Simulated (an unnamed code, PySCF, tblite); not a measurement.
# Zinc-blende GaP, lattice constant a

Reference value: 5.439 Å (measured, static lattice: zero-point anharmonic expansion removed; as tabulated in Mejia-Rodriguez and Trickey (2018), arXiv:1807.09216).

Question: Put these levels in order of the lattice constant a that they give for zinc-blende GaP, smallest first: GFN1-xTB (tblite), LDA (unnamed code), MP2 (PySCF), r²SCAN0 (unnamed code).

Answer: LDA (5.391 Å), r²SCAN0 (5.434 Å), MP2 (5.493 ± 0.02 Å), GFN1-xTB (5.658 Å)

Errors against the reference: GFN1-xTB +4.03 %, LDA -0.88 %, r²SCAN0 -0.09 %, MP2 +0.99 %.

A ± on a computed value is a rough bar: the spread of its extrapolation, a floor set from checks against published values, or a statistical error. GFN1-xTB: the method was fitted mainly to molecules. GFN1-xTB: the run uses a supercell at the zone centre in place of a k mesh, and it ends with no band gap, though GaP is a semiconductor. MP2: the Ga 3d shell is left out of the correlation, which tends to make the lattice constant too large, so its difference from the reference isn't that of MP2 alone. K meshes differ between the levels. The unnamed code's density-functional and Hartree–Fock values are scalar-relativistic unless marked +SOC, with PAW data made under PBE.

Differences are worked out from the printed values.
